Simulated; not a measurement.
# NH3Cl (doublet): one geometry, many settings at distance N1–H4 along a hydrogen transfer = 1.012 Å

What do other methods and options give for NH3Cl (doublet) at this geometry, and how long do they take?

Computed with an electronic-structure code, Gaussian basis. Level: the settings change from run to run.

12 further runs of the same task are left out: 1 for a known fault of the program, 1 for a mislabelled method, 6 that didn't finish, 4 set aside as unsound or not needed.

### 1 What is computed

The geometry derives from fragments relaxed apart (PBE0/def2-TZVP) and kept rigid, so it is no stationary point. A hydrogen atom is moved between rigid fragments.

5 atoms, charge 0, spin multiplicity 2.

Atoms are counted from 1 here; the program's logs count them from 0.

Bond lengths: N1–H2 1.012 Å, N1–H3 1.012 Å, N1–H4 1.012 Å. Angles: H2–N1–H3 107.1°, H2–N1–H4 107.1°, H3–N1–H4 107.1°.

### 2 HF/STO-3G

in.yaml

```yaml
crystal:
  periodic: [false, false, false]
  atoms:
    - {symbol: N, position_ang: [-2.040627, -0.010862, -0.016905]}
    - {symbol: H, position_ang: [-2.337907, 0.956972, -0.016905]}
    - {symbol: H, position_ang: [-2.337906, -0.413161, 0.863355]}
    - {symbol: H, position_ang: [-1.028167, -0.010861, -0.016905]}
    - {symbol: Cl, position_ang: [0.968373, -0.010861, -0.016905]}
basis:
  gaussian: {orbitals: STO-3G}
magnetization: {spin_polarized: true, initial_magnetization: 1}
hamiltonian: {xc: hf}
output: {orbitals: {seedname: orbitals}}
```

On the command line:

```bash
dft run in.yaml --threads 1 --pin off --events-out ev --progress --plain --max-ram 2393MiB
```

What it wrote:

```text
Functional definition: HF
  name "HF"
  cite "Fock, Z. Phys. 61, 126 (1930) doi:10.1007/BF01340294"
  parent pbe
  exchange = exact_x
  correlation = 0
193 factors; integrals over basis functions are off by at most 1.4e-5 eV
mean field evaluation 1: about -13873.5553 eV, gradient 1.2e1 eV
mean field evaluation 2: about -13873.5960 eV, gradient 1.2e1 eV
mean field evaluation 4: about -13875.3574 eV, gradient 2.9e0 eV
mean field evaluation 8: about -13874.6498 eV, gradient 4.7e0 eV
mean field evaluation 16: about -13877.4481 eV, gradient 2.4e-2 eV
mean field evaluation 32: about -13877.4128 eV, gradient 7.1e-2 eV
mean field evaluation 64: about -13877.3736 eV, gradient 2.1e-2 eV
mean field evaluation 96: about -13875.3179 eV, gradient 2.8e0 eV
mean field -13877.44808579 eV, -509.9868106807 hartree, gradient 1.5e-6 eV, S^2 0.751264; 3 other end points of the search recorded, 0 dependent functions left out
reference -13877.44808579 eV, -509.9868106807 hartree; 14, 13 occupied and 3, 4 virtual orbitals, 193 factors
Total energy: -13877.44808579 eV, -509.9868106807 hartree
```

It took 0.15 s on 1 thread of Intel Xeon 6975P-C, shared host.

From the report: ⟨S²⟩ of the determinant 0.751 (pure doublet: 0.75).

### 3 MRCISD+Q(relaxed)(3,5)/STO-3G

in.yaml: that of step 2 with these lines changed.

```diff
@@ -10,4 +10,3 @@
   gaussian: {orbitals: STO-3G}
-magnetization: {spin_polarized: true, initial_magnetization: 1}
-hamiltonian: {xc: hf}
-output: {orbitals: {seedname: orbitals}}
+magnetization: {spin_polarized: false, initial_magnetization: 1}
+correlation: {method: fic_mrcisd_q_relaxed, electrons: outside_noble_gas, active_space: {window: {electrons: 3, orbitals: 5}}}
```

Same command.

What it wrote, shortened:

```text
Functional definition: HF
  name "HF"
  cite "Fock, Z. Phys. 61, 126 (1930) doi:10.1007/BF01340294"
  parent pbe
[...]
193 factors; integrals over basis functions are off by at most 1.4e-5 eV
[...]
mean field -13877.43986760 eV, -509.9865086677 hartree, gradient 2.0e-6 eV, S^2 0.750000; 12 other end points of the search recorded, 0 dependent functions left out
reference -13877.43986760 eV, -509.9865086677 hartree; 14, 13 occupied and 3, 4 virtual orbitals, 193 factors
state -13877.91312858 eV, -510.0039006880 hartree
contracted CI cycle   1: correlation 0.00000000 eV, 0.0000000000 hartree, residual 8.49e0 eV
contracted CI cycle   2: correlation -1.20800977 eV, -0.0443935401 hartree, residual 2.22e0 eV
contracted CI cycle   3: correlation -1.29836498 eV, -0.0477140329 hartree, residual 6.04e-1 eV
[...]
contracted CI cycle   5: correlation -1.31694382 eV, -0.0483967929 hartree, residual 9.18e-2 eV
contracted CI cycle   6: correlation -1.31725952 eV, -0.0484083943 hartree, residual 5.93e-2 eV
contracted CI cycle   7: correlation -1.31736281 eV, -0.0484121904 hartree, residual 2.55e-2 eV
contracted CI cycle   8: correlation -1.31737810 eV, -0.0484127524 hartree, residual 1.08e-2 eV
contracted CI cycle   9: correlation -1.31738225 eV, -0.0484129046 hartree, residual 5.78e-3 eV
contracted CI cycle  10: correlation -1.31738418 eV, -0.0484129755 hartree, residual 5.40e-3 eV
contracted CI cycle  11: correlation -1.31738570 eV, -0.0484130314 hartree, residual 4.18e-3 eV
contracted CI cycle  12: correlation -1.31738612 eV, -0.0484130470 hartree, residual 1.55e-3 eV
state -13877.90422941 eV, -510.0035736493 hartree; corrected -13879.25721186 eV, -510.0532948373 hartree
state -13877.91312858 eV, -510.0039006880 hartree; corrected -13879.25730345 eV, -510.0532982032 hartree
Total energy: -13879.25730345 eV, -510.0532982032 hartree
```

Run time: 0.75 s. Hardware: 1 thread of Intel Xeon 6975P-C, shared host.

From the report: 50 determinants; active occupations 1.98, 1.00, 0.02, 0.00, 0.00.

### 4 NEVPT2(7,6)/def2-SVP

in.yaml: that of step 3 with these lines changed.

```diff
@@ -9,4 +9,5 @@
 basis:
-  gaussian: {orbitals: STO-3G}
+  gaussian: {orbitals: def2-SVP}
 magnetization: {spin_polarized: false, initial_magnetization: 1}
-correlation: {method: fic_mrcisd_q_relaxed, electrons: outside_noble_gas, active_space: {window: {electrons: 3, orbitals: 5}}}
+correlation: {method: sc_nevpt2, electrons: valence, active_space: {window: {electrons: 7, orbitals: 6}}}
+output: {forces: true}
```

The command is unchanged.

What it wrote, shortened:

```text
Functional definition: HF
  name "HF"
  cite "Fock, Z. Phys. 61, 126 (1930) doi:10.1007/BF01340294"
  parent pbe
[...]
459 factors; integrals over basis functions are off by at most 1.2e-3 eV
[...]
mean field -14026.15122225 eV, -515.4515501510 hartree, gradient 1.2e-6 eV, S^2 0.750000; 12 other end points of the search recorded, 0 dependent functions left out
reference -14026.15122225 eV, -515.4515501510 hartree; 14, 13 occupied and 33, 34 virtual orbitals, 459 factors
state -14027.32273014 eV, -515.4946022718 hartree
state -14027.32273014 eV, -515.4946022718 hartree; corrected -14034.34203510 eV, -515.7525569711 hartree
state -14027.32230234 eV, -515.4945865506 hartree
state -14027.32230234 eV, -515.4945865506 hartree; corrected -14034.27100768 eV, -515.7499467617 hartree
state -14027.32273014 eV, -515.4946022718 hartree; corrected -14034.34203510 eV, -515.7525569711 hartree
[...]
WARN: the results are in doubt because the forces break the atoms' symmetry
WARN: the results are in doubt because close orbitals or states may skew the forces
Total energy: -14034.34203510 eV, -515.7525569711 hartree
Atom 0 at    -2.040627    -0.010862    -0.016905 Å, force    -0.803728    -0.180135    -0.764974 eV/Å
Atom 1 at    -2.337907     0.956972    -0.016905 Å, force     0.034043     0.257782     0.069119 eV/Å
Atom 2 at    -2.337906    -0.413161     0.863355 Å, force     0.004378    -0.165221     0.527799 eV/Å
Atom 3 at    -1.028167    -0.010861    -0.016905 Å, force     0.085008     0.102580     0.162470 eV/Å
Atom 4 at     0.968373    -0.010861    -0.016905 Å, force     0.680299    -0.015006     0.005587 eV/Å
Dipole moment:     0.073073     0.190535     0.275774 e Å
In doubt: the forces break the atoms' symmetry
In doubt: close orbitals or states may skew the forces
```

Wall time 4.5 s (1 thread of Intel Xeon 6975P-C, shared host).

From the report: 300 determinants; active occupations 2.00, 1.98, 1.98, 1.00, 0.02, 0.02. Mind the lines of doubt at the end of the log.

### 5 MP2 on UHF/cc-pVDZ

in.yaml: that of step 4 with these lines changed.

```diff
@@ -9,5 +9,4 @@
 basis:
-  gaussian: {orbitals: def2-SVP}
-magnetization: {spin_polarized: false, initial_magnetization: 1}
-correlation: {method: sc_nevpt2, electrons: valence, active_space: {window: {electrons: 7, orbitals: 6}}}
-output: {forces: true}
+  gaussian: {orbitals: cc-pVDZ}
+magnetization: {spin_polarized: true, initial_magnetization: 1}
+correlation: {method: mp2, electrons: all}
```

Launched as before.

What it wrote, shortened:

```text
Functional definition: HF
  name "HF"
  cite "Fock, Z. Phys. 61, 126 (1930) doi:10.1007/BF01340294"
  parent pbe
[...]
458 factors; integrals over basis functions are off by at most 1.4e-3 eV
[...]
mean field -14031.66104368 eV, -515.6540323538 hartree, gradient 1.5e-6 eV, S^2 0.758349; 12 other end points of the search recorded, 0 dependent functions left out
reference -14031.66104368 eV, -515.6540323538 hartree; 14, 13 occupied and 33, 34 virtual orbitals, 458 factors
second order -8.43614574 eV of doubles, -0.00000000 eV of singles
Total energy: -14040.09718942 eV, -515.9640549914 hartree
```

Run time: 1.4 s. Hardware: 1 thread of Intel Xeon 6975P-C, shared host.

From the report: ⟨S²⟩ of the determinant 0.758 (pure doublet: 0.75).

### 6 The runs in one table

 † marks a result that the program doubts.

| level | correlated | functions | energy (eV) | time |
| --- | --- | --- | --- | --- |
| HF/STO-3G |  | 17 | -13877.4481 | 0.15 s |
| MRCISD+Q(relaxed)(3,5)/STO-3G | outside noble gas | 17 | -13879.2573 | 0.75 s |
| NEVPT2(7,6)/def2-SVP † | valence | 47 | -14034.3420 | 4.5 s |
| MP2 on UHF/cc-pVDZ | all | 47 | -14040.0972 | 1.4 s |

### 7 Outcome

| quantity | value |
| --- | --- |
| runs | 4 |
| quickest | HF/STO-3G, 0.15 s |
| slowest | NEVPT2(7,6)/def2-SVP †, 4.5 s |

In words: Total energies in different bases, with other cores or another treatment of relativity can't be set against each other. NEVPT2(7,6)/def2-SVP † took 30 times as long as HF/STO-3G; the jobs differ in more than the method.
